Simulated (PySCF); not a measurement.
**P2H4: levels of theory compared**

We compute a comparison of 6 runs (B3LYP/STO-6G, UPBE0/STO-6G, CCSDT(Q)/STO-6G, CCSDT/STO-6G, NEVPT2(2,2)/STO-6G, FCI/STO-6G) of P2H4. The job is set up through a Python script.

The calculation is run with PySCF 2.14.0.

2 further runs of the same task are left out: 2 set aside as unsound or not needed.

## (1) The system as given

P2H4: 6 atoms, total charge 0, spin state singlet. The P1–P2 distance was set to 2.584 Å, away from the relaxed value.

Bond lengths: P1–H3 1.396 Å, P1–H4 1.395 Å, P2–H5 1.396 Å, P2–H6 1.397 Å. Angles: H3–P1–H4 92.1°, H5–P2–H6 92.1°. A long bond or contact: P1–P2 2.584 Å.

## (2) The energy at B3LYP/STO-6G (run 1)

Input file input.py:

```python
from pyscf import gto, dft

system = gto.Mole()
system.atom = '''
P   -0.396467  -0.244493  -1.434987
P    0.283570   0.173040   1.022920
H   -1.751387  -0.005313  -1.195897
H   -0.555087  -1.619163  -1.255557
H    1.639250  -0.062150   0.789640
H    0.440080   1.549300   0.844850
'''
system.max_memory = 1860
system.charge = 0
system.basis = 'sto-6g'
system.verbose = 4
system.build()

calc0 = dft.RKS(system, xc='b3lyp')
calc0.grids.level = 5
calc0.conv_tol = 1e-10
calc0.kernel()
if not calc0.converged:
    calc0 = calc0.newton().run(calc0.mo_coeff, calc0.mo_occ)

etot = calc0.e_tot
print(f'total energy: {etot:.8f} hartree')
```

Started as:

```
$ OMP_NUM_THREADS=1 python input.py
```

What it wrote:

```text
PySCF version 2.14.0

[INPUT] num. atoms = 6
[INPUT] num. electrons = 34
[INPUT] charge = 0
[INPUT] spin (= nelec alpha-beta = 2S) = 0
[INPUT] symmetry False subgroup None
[INPUT] Mole.unit = angstrom
[INPUT] Symbol           X                Y                Z      unit          X                Y                Z       unit  Magmom
[INPUT]  1 P     -0.396467000000  -0.244493000000  -1.434987000000 AA   -0.749214047428  -0.462024809373  -2.711732422311 Bohr   0.0
[INPUT]  2 P      0.283570000000   0.173040000000   1.022920000000 AA    0.535869637143   0.326998208595   1.933038647340 Bohr   0.0
[INPUT]  3 H     -1.751387000000  -0.005313000000  -1.195897000000 AA   -3.309641768124  -0.010040114900  -2.259917803189 Bohr   0.0
[INPUT]  4 H     -0.555087000000  -1.619163000000  -1.255557000000 AA   -1.048962405306  -3.059774621029  -2.372658863781 Bohr   0.0
[INPUT]  5 H      1.639250000000  -0.062150000000   0.789640000000 AA    3.097733549693  -0.117446478642   1.492203337002 Bohr   0.0
[INPUT]  6 H      0.440080000000   1.549300000000   0.844850000000 AA    0.831630672899   2.927752684789   1.596535116339 Bohr   0.0

nuclear repulsion = 80.4465718769748
number of shells = 14
number of NR pGTOs = 132
number of NR cGTOs = 22
basis = sto-6g
ecp = {}

******** <class 'pyscf.dft.rks.RKS'> ********
method = RKS
initial guess = minao
damping factor = 0
level_shift factor = 0
DIIS = <class 'pyscf.scf.diis.CDIIS'>
diis_start_cycle = 1
diis_space = 8
diis_damp = 0
SCF conv_tol = 1e-10
SCF conv_tol_grad = None
SCF max_cycles = 50
direct_scf = True
direct_scf_tol = 1e-13
XC library pyscf.dft.libxc version 7.0.0
    S. Lehtola, C. Steigemann, M. J.T. Oliveira, and M. A.L. Marques.,  SoftwareX 7, 1–5 (2018)
XC functionals = b3lyp
    P. J. Stephens, F. J. Devlin, C. F. Chabalowski, and M. J. Frisch.,  J. Phys. Chem. 98, 11623 (1994)
radial grids:
    Treutler-Ahlrichs [JCP 102, 346 (1995); DOI:10.1063/1.469408] (M4) radial grids

becke partition: Becke, JCP 88, 2547 (1988); DOI:10.1063/1.454033
pruning grids: <function nwchem_prune>
grids dens level: 5
symmetrized grids: False
atomic radii adjust function: <function treutler_atomic_radii_adjust>
small_rho_cutoff = 0
Set gradient conv threshold to 1e-05
Initial guess from minao.
tot grids = 181336
init E= -682.158644050284
  HOMO = -0.225124935653482  LUMO = -0.0229912623345835  gap/eV = 5.50034
cycle= 1 E= -682.636027423481  delta_E= -0.477  |g|= 0.0678  |ddm|= 2.69
  HOMO = -0.121545093453716  LUMO = 0.0955553736474929  gap/eV = 5.90760
cycle= 2 E= -682.63819454921  delta_E= -0.00217  |g|= 0.0356  |ddm|= 0.251
  HOMO = -0.131147878131011  LUMO = 0.0861154605063473  gap/eV = 5.91204
cycle= 3 E= -682.638775384653  delta_E= -0.000581  |g|= 0.00406  |ddm|= 0.0785
  HOMO = -0.130256811559855  LUMO = 0.0878247896699159  gap/eV = 5.93430
cycle= 4 E= -682.638782767159  delta_E= -7.38e-06  |g|= 0.000234  |ddm|= 0.00873
  HOMO = -0.130244330281995  LUMO = 0.0877909763951434  gap/eV = 5.93304
cycle= 5 E= -682.638782794362  delta_E= -2.72e-08  |g|= 0.000142  |ddm|= 0.000883
  HOMO = -0.13024368026307  LUMO = 0.0877916703825596  gap/eV = 5.93304
cycle= 6 E= -682.63878280436  delta_E= -1e-08  |g|= 3.45e-05  |ddm|= 0.000373
  HOMO = -0.130243287818599  LUMO = 0.0877934407255452  gap/eV = 5.93308
cycle= 7 E= -682.638782804996  delta_E= -6.36e-10  |g|= 6.02e-07  |ddm|= 7.62e-05
  HOMO = -0.130243355162867  LUMO = 0.0877932823200887  gap/eV = 5.93308
cycle= 8 E= -682.638782804996  delta_E=    0  |g|= 1.44e-07  |ddm|= 2.11e-06
  HOMO = -0.130243353960909  LUMO = 0.0877932774082593  gap/eV = 5.93308
Extra cycle  E= -682.638782804997  delta_E= -4.55e-13  |g|= 8.46e-08  |ddm|= 6.08e-07
converged SCF energy = -682.638782804997
total energy: -682.63878280 hartree
```

It took 4.2 s on 1 thread of Arm Neoverse V1, shared host; peak memory 0.21 GiB.

## (3) A single-point energy at UPBE0/STO-6G (run 2)

Input file geometry.xyz:

```xyz
6
H4P2
P     -0.396467    -0.244493    -1.434987
P      0.283570     0.173040     1.022920
H     -1.751387    -0.005313    -1.195897
H     -0.555087    -1.619163    -1.255557
H      1.639250    -0.062150     0.789640
H      0.440080     1.549300     0.844850
```

Input file job.py:

```python
from pyscf import gto, dft

mol = gto.M(
    atom='geometry.xyz',
    spin=0,
    basis='sto-6g',
    verbose=3,
    max_memory=1860,
)

mf = dft.UKS(mol)
mf.xc = 'pbe0'
mf.grids.level = 5
mf.conv_tol = 1e-10
mf.kernel()
if not mf.converged:
    mf = mf.newton().run(mf.mo_coeff, mf.mo_occ)
for _ in range(3):
    mo, _, stable, _ = mf.stability(return_status=True)
    if stable:
        break
    mf.kernel(mf.make_rdm1(mo, mf.mo_occ))

etot = mf.e_tot
print('E = %.10f Eh' % etot)
```

Started as:

```
$ OMP_NUM_THREADS=1 python job.py
```

What it wrote:

```text
converged SCF energy = -682.363414511963  <S^2> = 3.3040237e-13  2S+1 = 1
<class 'pyscf.dft.uks.UKS'> wavefunction is stable in the internal stability analysis
E = -682.3634145120 Eh
```

Run time: 19 s. Hardware: 1 thread of Arm Neoverse V1, shared host; peak memory 0.39 GiB.

Run 3 isn't shown in full; the table further down has it.

## (4) The energy at CCSDT/STO-6G (run 4)

geometry.xyz is that of step 3.

Input file calc.py:

```python
from pyscf import gto, cc

mol = gto.Mole()
mol.atom = 'geometry.xyz'
mol.charge = 0
mol.max_memory = 1860
mol.basis = 'sto-6g'
mol.verbose = 3
mol.build()

myscf = mol.RHF()
myscf.conv_tol = 1e-10
myscf.kernel()
if not myscf.converged:
    myscf = myscf.newton().run(myscf.mo_coeff, myscf.mo_occ)

mycc = cc.CCSDT(myscf, frozen=10)
mycc.kernel()
energy = mycc.e_tot
print('Final energy', energy)
```

Started as:

```
$ OMP_NUM_THREADS=1 python calc.py
```

What it wrote:

```text
converged SCF energy = -681.352330145652
_make_eris_incore_RCCSDT

WARN: A large `blksize` is being used, which may cause large memory consumption
      for storing contraction intermediates. If memory is sufficient, consider using
      `pyscf.cc.rccsdt_highm.RCCSDT` instead.

RCCSDT converged
E(RCCSDT) = -681.4785785311383   E_corr = -0.1262483854857978
E_corr(same-spin) = -0.00173670481500247
E_corr(oppo-spin) = -0.124511680670795
Final energy -681.4785785311383
```

Wall time 1.6 s (1 thread of Arm Neoverse V1, shared host); peak memory 0.12 GiB.

Run 5 isn't shown in full; the table further down has it.

## (5) A single-point energy at FCI/STO-6G (run 6)

Input file start.xyz:

```xyz
6

P     -0.396467    -0.244493    -1.434987
P      0.283570     0.173040     1.022920
H     -1.751387    -0.005313    -1.195897
H     -0.555087    -1.619163    -1.255557
H      1.639250    -0.062150     0.789640
H      0.440080     1.549300     0.844850
```

Input file run.py:

```python
from pyscf import gto, scf, mcscf
from pyscf import fci

mol = gto.Mole()
mol.atom = 'start.xyz'
mol.verbose = 3
mol.basis = 'sto-6g'
mol.max_memory = 1860
mol.spin = 0
mol.build()

hf = scf.RHF(mol)
hf.conv_tol = 1e-10
hf.kernel()
if not hf.converged:
    hf = hf.newton().run(hf.mo_coeff, hf.mo_occ)

cas = mcscf.CASCI(hf, hf.mo_coeff.shape[-1] - 10, (mol.nelec[0] - 10, mol.nelec[1] - 10))  # full CI above the frozen core
cas.fcisolver = fci.direct_spin0.FCI(mol)  # even spin states alone
cas.kernel()
print('<S^2> = %.4f' % cas.fcisolver.spin_square(cas.ci, cas.ncas, cas.nelecas)[0])
energy = cas.e_tot
print('E = %.10f Eh' % energy)
```

Started as:

```
$ OMP_NUM_THREADS=1 python run.py
```

What it wrote:

```text
converged SCF energy = -681.352330145652
CASCI E = -681.478653281691  E(CI) = -32.1062611525879  S^2 = 0.0000000
<S^2> = 0.0000
E = -681.4786532817 Eh
```

It took 9 s on 1 thread of Arm Neoverse V1, shared host; peak memory 0.25 GiB.

## (6) All runs side by side

```tsv
run	level	follow instability	integration grid	energy (Eh)	dipole moment (D) of the reference	HOMO energy (eV)	LUMO energy (eV)	wall time
1	B3LYP/STO-6G	–	5	-682.638783	0.00	-3.54	2.39	4.2 s
2	UPBE0/STO-6G	yes	5	-682.363415	0.00	-3.71	2.66	19 s
3	CCSDT(Q)/STO-6G	–	–	-681.478646	0.00	-6.04	6.54	2.2 s
4	CCSDT/STO-6G	–	–	-681.478579	0.00	-6.04	6.54	1.6 s
5	NEVPT2(2,2)/STO-6G	–	–	-681.452953	0.00	-6.04	6.54	1.4 s
6	FCI/STO-6G	–	–	-681.478653	0.00	-6.04	6.54	9 s
```

## (7) Results

| quantity | value |
| --- | --- |
| run 6: total energy | -681.47865 Eh |
| run 6: dipole moment (Hartree–Fock density) | 0.00 D |
| run 6: HOMO energy (Hartree–Fock orbitals) | -6.04 eV |
| run 6: LUMO energy (Hartree–Fock orbitals) | 6.54 eV |
| run 6: HOMO–LUMO gap (Hartree–Fock orbitals) | 12.59 eV |
| run 6: correlation energy (10 core orbitals frozen) | -126.3 mEh |

Against full CI in this basis: CCSDT(Q) +0.0 mEh; CCSDT +0.1 mEh. Totals of different functionals can't be ranked against each other. In runs 1, 2, 3, 4, 5, 6 the basis is minimal, so the values are rough. All runs together took 37 s, the longest 19 s.
